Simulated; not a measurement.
## Li, first-principles data

Li:
```
Li
1.0
   -3.47608     3.47608     3.47608
    3.47608    -3.47608     3.47608
    3.47608     3.47608    -3.47608
Li
8
Direct
  0.00011   0.50000   0.00000
  0.50000   0.00000   0.50011
  0.00000   0.00011   0.50000
  0.99989   0.99989   0.99989
  0.49989   0.49989   0.49989
  0.00000   0.50011   0.50000
  0.50000   0.00000   0.00011
  0.50011   0.50000   0.00000
```

Space group Im-3m (No. 229), bcc (W type); conventional cell a = b = c = 3.476 Å, α = β = γ = 90.00°.

Method: r²SCAN (plane waves, PAW). Structure relaxed to zero pressure with the same functional. Other levels are named where they apply.

Cell and energy:

```yaml
volume_per_atom: 21.00 Å³
density: 0.55 g/cm³
```

Electronic structure:

```yaml
electronic_character: metallic (no gap)
Density of states at the Fermi level: 0.39 states/eV per atom (mean over ±0.08 eV)
```

Mechanics:

```yaml
Bulk modulus (Birch–Murnaghan fit): 13.1 GPa
Pressure derivative B′: 3.3
mechanical_stability: stable (all eigenvalues of C positive)
```

Phonons:

```yaml
highest_zone_centre_frequency: 332 cm^-1
zone_centre_stability: no imaginary mode at Γ
```

Measured values beside these (the calculation is for a static lattice, so differences also hold thermal and zero-point effects unless the basis says static lattice):

| quantity | measured | r²SCAN | basis and source |
|---|---|---|---|
| a (Å) | 3.449 | 3.476 | static lattice; 0 K; as given in Gábor I. Csonka, John P. Perdew, Adrienn Ruzsinszky et al., Physical Review B (2009), arXiv:0903.4037 |
| B₀ (GPa) | 13.8 | 13.1 | static lattice; 0 K; corrected for temperature and zero-point phonon effects; as given in H. Levämäki, M. P. J. Punkkinen, K. Kokko et al., Physical Review B (2014), arXiv:1402.3671 |

Symmetry was held in the r²SCAN relaxation. As this level gives no gap, phonon frequencies hold no LO–TO term and depend on the k-mesh and smearing (Fermi–Dirac, 0.1 eV here). Point labels and valley counts follow the cell and symmetry of the run, lower than the named group.

Potentials: the earlier of the program's two PAW sets. The files were generated under PBE; for other functionals the program regenerates the frozen cores, and for LDA and PBEsol the local potential too.
